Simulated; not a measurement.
We consider chalcopyrite ZnSnAs₂, described by r²SCAN+rVV10 (PAW).

Numerical settings: plane-wave cutoff 560 eV, 8×8×8 k mesh, Fermi–Dirac smearing 0.01 eV, scalar-relativistic PAW data made under PBE.

The cell is scaled about its equilibrium volume (c/a stays at 2.008):

Shape and atoms are relaxed at each volume.

| V (Å³/atom) | P (GPa) | direct gap at Γ (eV) |
|---|---|---|
| 23.967 | 2.92 | 0.571 |
| 24.466 | 1.38 | 0.471 |
| 24.965 | 0.01 | 0.373 |
| 25.464 | -1.22 | 0.277 |
| 25.964 | -2.32 | 0.182 |

A straight line through the gaps at Γ against ln V gives a volume deformation potential dE_g(Γ)/d ln V of -4.9 eV: the gap at Γ widens under compression.

Measured, for comparison: band gap 0.75 eV (temperature not stated, not corrected to a static lattice, direct or pseudo-direct at Γ, our sources range from 0.65 to 0.75; as tabulated in Ghosh et al. (2024), arXiv:2401.16805).

Note: the bulk modulus comes from volumes at which shape and atoms were relaxed.

Spin–orbit coupling is not included.
